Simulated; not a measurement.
# CH3+ (triplet): trial inputs and their diagnosis at scale of all distances = 1.762

4 inputs are run for CH3+ (triplet) as typed; the log has to tell whether the result can be used and what must change.

Method: the settings change from run to run; program: unnamed code, Gaussian basis.

11 further runs of the same task are left out: 9 that didn't finish, 2 set aside as unsound or not needed. Runs told in other sessions of the task aren't counted.

### Step 1. The geometry

The geometry derives from a PBE0/def2-TZVP stationary point (not a proven minimum). All distances are scaled together.

4 atoms, charge 1, spin multiplicity 3.

Atoms are counted from 1 here; the program's logs count them from 0.

No contacts short enough for the rule that draws bonds.

### Step 2. Input 1

File in.yaml:

```yaml
crystal:
  periodic: [false, false, false]
  atoms:
    - {symbol: C, position_ang: [0.000000, 0.000000, 0.096529]}
    - {symbol: H, position_ang: [0.000000, 1.204255, -1.577433]}
    - {symbol: H, position_ang: [0.000000, 0.000000, 2.004620]}
    - {symbol: H, position_ang: [0.000000, -1.204255, -1.577433]}
basis:
  gaussian: {orbitals: cc-pVDZ, point_charges: [{charge: -1.00, position_ang: [3.812, -0.247, -0.924]}]}
total_charge: 1
magnetization: {spin_polarized: false, initial_magnetization: 2}
hamiltonian: {pseudopotentials: {relativity: scalar}}
correlation: {method: fic_mrcisd_q_relaxed, electrons: all, active_space: {window: {electrons: 8, orbitals: 7}, states: [{multiplicity: 3, weights: [1, 1, 1, 1]}, {multiplicity: 5, weights: [1]}], root: 3}}
```

Launch:

```bash
$ dft run in.yaml --threads 1 --pin off --events-out ev --progress --plain --max-ram 2393MiB
```

Output:

```text
Functional definition: HF
  name "HF"
  cite "Fock, Z. Phys. 61, 126 (1930) doi:10.1007/BF01340294"
  parent pbe
  exchange = exact_x
  correlation = 0
512 factors; integrals over basis functions are off by at most 2.4e-7 eV
mean field evaluation 1: about -1056.0584 eV, gradient 2.0e1 eV
mean field evaluation 2: about -1056.0588 eV, gradient 2.0e1 eV
mean field evaluation 4: about -1057.8415 eV, gradient 1.0e1 eV
mean field evaluation 8: about -1058.3450 eV, gradient 2.1e0 eV
mean field evaluation 16: about -1059.0596 eV, gradient 1.7e-2 eV
mean field evaluation 32: about -1058.7730 eV, gradient 7.3e-1 eV
mean field evaluation 64: about -1057.4576 eV, gradient 3.4e-1 eV
mean field evaluation 96: about -1058.3331 eV, gradient 2.2e-5 eV
mean field evaluation 128: about -1058.3326 eV, gradient 2.7e-2 eV
mean field -1059.05961354 eV, -38.9197229410 hartree, gradient 2.7e-6 eV, S^2 2.000000; 8 other end points of the search recorded, 0 dependent functions left out
[... 1 line left out ...]
state -1061.27260507 eV, -39.0010488798 hartree
state -1060.92686804 eV, -38.9883432783 hartree
state -1060.85860613 eV, -38.9858346996 hartree
state -1060.84076006 eV, -38.9851788684 hartree
contracted CI cycle   1: correlation 0.00000000 eV, 0.0000000000 hartree, residual 1.08e1 eV
contracted CI cycle   2: correlation -1.91002281 eV, -0.0701920436 hartree, residual 3.15e0 eV
contracted CI cycle   3: correlation -2.18177775 eV, -0.0801788536 hartree, residual 1.72e0 eV
contracted CI cycle   4: correlation -2.25988982 eV, -0.0830494191 hartree, residual 9.34e-1 eV
contracted CI cycle   5: correlation -2.27933279 eV, -0.0837639349 hartree, residual 5.00e-1 eV
contracted CI cycle   6: correlation -2.28493040 eV, -0.0839696433 hartree, residual 2.28e-1 eV
contracted CI cycle   7: correlation -2.28649738 eV, -0.0840272289 hartree, residual 1.36e-1 eV
contracted CI cycle   8: correlation -2.28686637 eV, -0.0840407889 hartree, residual 5.97e-2 eV
contracted CI cycle   9: correlation -2.28693808 eV, -0.0840434243 hartree, residual 2.47e-2 eV
contracted CI cycle  10: correlation -2.28695112 eV, -0.0840439034 hartree, residual 1.12e-2 eV
contracted CI cycle  11: correlation -2.28695495 eV, -0.0840440444 hartree, residual 7.53e-3 eV
contracted CI cycle  12: correlation -2.28695693 eV, -0.0840441169 hartree, residual 5.40e-3 eV
contracted CI cycle  13: correlation -2.28695799 eV, -0.0840441561 hartree, residual 3.92e-3 eV
contracted CI cycle  14: correlation -2.28695843 eV, -0.0840441721 hartree, residual 2.48e-3 eV
contracted CI cycle  15: correlation -2.28695859 eV, -0.0840441780 hartree, residual 1.40e-3 eV
state -1061.27260507 eV, -39.0010488798 hartree; corrected -1063.74459024 eV, -39.0918926595 hartree
contracted CI cycle   1: correlation -0.00000000 eV, -0.0000000000 hartree, residual 1.03e1 eV
contracted CI cycle   2: correlation -1.71533511 eV, -0.0630374026 hartree, residual 2.58e0 eV
contracted CI cycle   3: correlation -1.88556723 eV, -0.0692933178 hartree, residual 1.36e0 eV
contracted CI cycle   4: correlation -1.93159137 eV, -0.0709846734 hartree, residual 8.33e-1 eV
contracted CI cycle   5: correlation -1.94891144 eV, -0.0716211745 hartree, residual 4.45e-1 eV
contracted CI cycle   6: correlation -1.95437128 eV, -0.0718218198 hartree, residual 2.73e-1 eV
contracted CI cycle   7: correlation -1.95652751 eV, -0.0719010597 hartree, residual 1.90e-1 eV
contracted CI cycle   8: correlation -1.95758692 eV, -0.0719399926 hartree, residual 1.20e-1 eV
contracted CI cycle   9: correlation -1.95825600 eV, -0.0719645807 hartree, residual 1.23e-1 eV
contracted CI cycle  10: correlation -1.95930647 eV, -0.0720031846 hartree, residual 1.92e-1 eV
contracted CI cycle  11: correlation -1.96207261 eV, -0.0721048385 hartree, residual 2.99e-1 eV
contracted CI cycle  12: correlation -1.96696279 eV, -0.0722845493 hartree, residual 3.45e-1 eV
contracted CI cycle  13: correlation -1.97309099 eV, -0.0725097563 hartree, residual 3.79e-1 eV
[... 321 lines left out ...]
contracted CI cycle  34: correlation -2.44790346 eV, -0.0899587928 hartree, residual 1.43e-4 eV
contracted CI cycle  35: correlation -2.44790346 eV, -0.0899587929 hartree, residual 1.00e-4 eV
contracted CI cycle  36: correlation -2.44790346 eV, -0.0899587929 hartree, residual 7.92e-5 eV
contracted CI cycle  37: correlation -2.44790346 eV, -0.0899587929 hartree, residual 5.42e-5 eV
state -1060.85860613 eV, -38.9858346996 hartree; corrected -1063.86344506 eV, -39.0962604933 hartree
contracted CI cycle   1: correlation -0.00000000 eV, -0.0000000000 hartree, residual 1.04e1 eV
contracted CI cycle   2: correlation -1.89125558 eV, -0.0695023605 hartree, residual 2.85e0 eV
contracted CI cycle   3: correlation -2.16211039 eV, -0.0794560915 hartree, residual 2.00e0 eV
contracted CI cycle   4: correlation -2.31413213 eV, -0.0850427873 hartree, residual 1.59e0 eV
contracted CI cycle   5: correlation -2.42110629 eV, -0.0889740151 hartree, residual 1.38e0 eV
contracted CI cycle   6: correlation -2.49811902 eV, -0.0918041808 hartree, residual 1.13e0 eV
contracted CI cycle   7: correlation -2.53233422 eV, -0.0930615660 hartree, residual 6.75e-1 eV
contracted CI cycle   8: correlation -2.54670134 eV, -0.0935895481 hartree, residual 4.90e-1 eV
contracted CI cycle   9: correlation -2.55532600 eV, -0.0939064985 hartree, residual 4.12e-1 eV
contracted CI cycle  10: correlation -2.56178840 eV, -0.0941439874 hartree, residual 3.07e-1 eV
contracted CI cycle  11: correlation -2.56497084 eV, -0.0942609397 hartree, residual 2.17e-1 eV
contracted CI cycle  12: correlation -2.56671038 eV, -0.0943248666 hartree, residual 1.65e-1 eV
contracted CI cycle  13: correlation -2.56746189 eV, -0.0943524842 hartree, residual 1.01e-1 eV
contracted CI cycle  14: correlation -2.56774486 eV, -0.0943628830 hartree, residual 5.97e-2 eV
contracted CI cycle  15: correlation -2.56783939 eV, -0.0943663572 hartree, residual 3.15e-2 eV
contracted CI cycle  16: correlation -2.56786801 eV, -0.0943674088 hartree, residual 2.01e-2 eV
contracted CI cycle  17: correlation -2.56787952 eV, -0.0943678317 hartree, residual 1.32e-2 eV
contracted CI cycle  18: correlation -2.56788554 eV, -0.0943680530 hartree, residual 9.90e-3 eV
contracted CI cycle  19: correlation -2.56788850 eV, -0.0943681619 hartree, residual 6.09e-3 eV
contracted CI cycle  20: correlation -2.56788942 eV, -0.0943681955 hartree, residual 3.36e-3 eV
contracted CI cycle  21: correlation -2.56788977 eV, -0.0943682083 hartree, residual 2.27e-3 eV
contracted CI cycle  22: correlation -2.56788999 eV, -0.0943682165 hartree, residual 2.04e-3 eV
contracted CI cycle  23: correlation -2.56789012 eV, -0.0943682212 hartree, residual 1.31e-3 eV
contracted CI cycle  24: correlation -2.56789016 eV, -0.0943682229 hartree, residual 7.68e-4 eV
state -1060.84076006 eV, -38.9851788684 hartree; corrected -1063.98219718 eV, -39.1006245532 hartree
state -1060.72549238 eV, -38.9809428594 hartree
contracted CI cycle   1: correlation -0.00000000 eV, -0.0000000000 hartree, residual 1.02e1 eV
contracted CI cycle   2: correlation -1.67533685 eV, -0.0615674936 hartree, residual 2.62e0 eV
contracted CI cycle   3: correlation -1.83574800 eV, -0.0674624945 hartree, residual 1.51e0 eV
contracted CI cycle   4: correlation -1.88851072 eV, -0.0694014890 hartree, residual 6.37e-1 eV
contracted CI cycle   5: correlation -1.89611818 eV, -0.0696810579 hartree, residual 2.43e-1 eV
contracted CI cycle   6: correlation -1.89749265 eV, -0.0697315687 hartree, residual 1.05e-1 eV
contracted CI cycle   7: correlation -1.89775995 eV, -0.0697413919 hartree, residual 4.96e-2 eV
contracted CI cycle   8: correlation -1.89782724 eV, -0.0697438646 hartree, residual 2.66e-2 eV
contracted CI cycle   9: correlation -1.89784361 eV, -0.0697444663 hartree, residual 1.39e-2 eV
contracted CI cycle  10: correlation -1.89784915 eV, -0.0697446697 hartree, residual 8.16e-3 eV
contracted CI cycle  11: correlation -1.89785089 eV, -0.0697447338 hartree, residual 4.02e-3 eV
contracted CI cycle  12: correlation -1.89785135 eV, -0.0697447506 hartree, residual 2.36e-3 eV
contracted CI cycle  13: correlation -1.89785155 eV, -0.0697447580 hartree, residual 1.70e-3 eV
contracted CI cycle  14: correlation -1.89785163 eV, -0.0697447609 hartree, residual 1.04e-3 eV
state -1060.72549238 eV, -38.9809428594 hartree; corrected -1062.72840241 eV, -39.0545484455 hartree
WARN: the results are in doubt because the state at -1060.92686804 eV, -38.9883432783 hartree has the weight 0.48 in contracted CI; more orbitals belong in the active space
WARN: the results are in doubt because the states' residual is 2.5e0 eV, above 1.4e-3 eV
Total energy: -1063.98219718 eV, -39.1006245532 hartree
Relativity: scalar
In doubt: the state at -1060.92686804 eV, -38.9883432783 hartree has the weight 0.48 in contracted CI; more orbitals belong in the active space
In doubt: the states' residual is 2.5e0 eV, above 1.4e-3 eV
```

Wall time 26 s (1 thread of Arm Neoverse V1, shared host).

Diagnosis: The run did not converge.

### Step 3. Input 2

File in.yaml:

```yaml
crystal:
  periodic: [false, false, false]
  atoms:
    - {symbol: C, position_ang: [0.000000, 0.000000, 0.096529]}
    - {symbol: H, position_ang: [0.000000, 1.204255, -1.577433]}
    - {symbol: H, position_ang: [0.000000, 0.000000, 2.004620]}
    - {symbol: H, position_ang: [0.000000, -1.204255, -1.577433]}
basis:
  gaussian: {orbitals: cc-pVDZ}
total_charge: 1
magnetization: {spin_polarized: false, initial_magnetization: 2}
correlation: {method: qcisd_t, electrons: all}
accuracy: high
scf: {lower_state_search: light}
```

Launched as before.

Output:

```text
Error: YAML parse error: error: line 12 column 23: unknown variant `qcisd_t`, expected one of mp2, rpa, ccsd, ccsd_t, bccd, bccd_t, ccsdt, ccsdt_q, ccsdt_q_b, ccsdtq, fci, sc_nevpt2, fic_nevpt4_sd, fic_mrcisd_q, fic_mrcisd_q_relaxed
  --> <input>:12:23
   |
10 | total_charge: 1
11 | magnetization: {spin_polarized: false, initial_magnetization: 2}
12 | correlation: {method: qcisd_t, electrons: all}
   |                       ^ unknown variant `qcisd_t`, expected one of mp2, rpa, ccsd, ccsd_t, bccd, bccd_t, ccsdt, ccsdt_q, ccsdt_q_b, ccsdtq, fci, sc_nevpt2, fic_nevpt4_sd, fic_mrcisd_q, fic_mrcisd_q_relaxed
13 | accuracy: high
14 | scf: {lower_state_search: light}
   |
```

It took 0.04 s on 1 thread of Arm Neoverse V1, shared host.

Diagnosis: The run was refused. The method's name isn't one that the program knows. Fix: name one from the list in the message.

### Step 4. Input 3

File in.yaml:

```yaml
crystal:
  periodic: [false, false, false]
  atoms:
    - {symbol: C, position_ang: [0.000000, 0.000000, 0.096529]}
    - {symbol: H, position_ang: [0.000000, 1.204255, -1.577433]}
    - {symbol: H, position_ang: [0.000000, 0.000000, 2.004620]}
    - {symbol: H, position_ang: [0.000000, -1.204255, -1.577433]}
basis:
  gaussian: {orbitals: cc-pVDZ}
total_charge: 1
correlation: {method: fic_mrcisd_q, electrons: outside_noble_gas, active_space: {window: {electrons: 4, orbitals: 4}}}
accuracy: high
magnetization: {spin_polarized: true, initial_magnetization: 2}
```

Launched as before.

Output:

```text
Error: invalid value for `correlation.active_space`: it starts from restricted Hartree–Fock orbitals; set hamiltonian.xc: hf without magnetization.spin_polarized
```

Run time: 0.03 s. Hardware: 1 thread of Arm Neoverse V1, shared host.

What is wrong: The run was refused. An active space is asked on unrestricted orbitals. Cure: drop spin_polarized: true.

### Step 5. Input 4

File in.yaml:

```yaml
crystal:
  periodic: [false, false, false]
  atoms:
    - {symbol: C, position_ang: [0.000000, 0.000000, 0.096529]}
    - {symbol: H, position_ang: [0.000000, 1.204255, -1.577433]}
    - {symbol: H, position_ang: [0.000000, 0.000000, 2.004620]}
    - {symbol: H, position_ang: [0.000000, -1.204255, -1.577433]}
basis:
  gaussian: {orbitals: "6-31G*"}
total_charge: 1
magnetization: {spin_polarized: false, initial_magnetization: 2}
correlation: {method: ccsd_t, frozen_orbitals: {C: 20}}
scf: {lower_state_search: light}
```

Same command.

Output:

```text
Functional definition: HF
  name "HF"
  cite "Fock, Z. Phys. 61, 126 (1930) doi:10.1007/BF01340294"
  parent pbe
  exchange = exact_x
  correlation = 0
Error: "frozen_orbitals" has no count for H
```

Wall time 0.03 s (1 thread of Arm Neoverse V1, shared host).

**Diagnosis.** The run was refused. The frozen-orbital counts are incomplete or too large. To mend it, leave frozen_orbitals out, or give each element a count that its core has.

### Step 6. Summary

```
input                           level          ended                                                  cause    time
    1  MRCISD+Q(relaxed)(8,7)/cc-pVDZ  not converged                                            see the log    26 s
    2               'qcisd_t'/cc-pVDZ        refused     the method's name isn't one that the program knows  0.04 s
    3           MRCISD+Q(4,4)/cc-pVDZ        refused      an active space is asked on unrestricted orbitals  0.03 s
    4          CCSD(T) on ROHF/6-31G*        refused  the frozen-orbital counts are incomplete or too large  0.03 s
```

1 not converged, 3 refused.
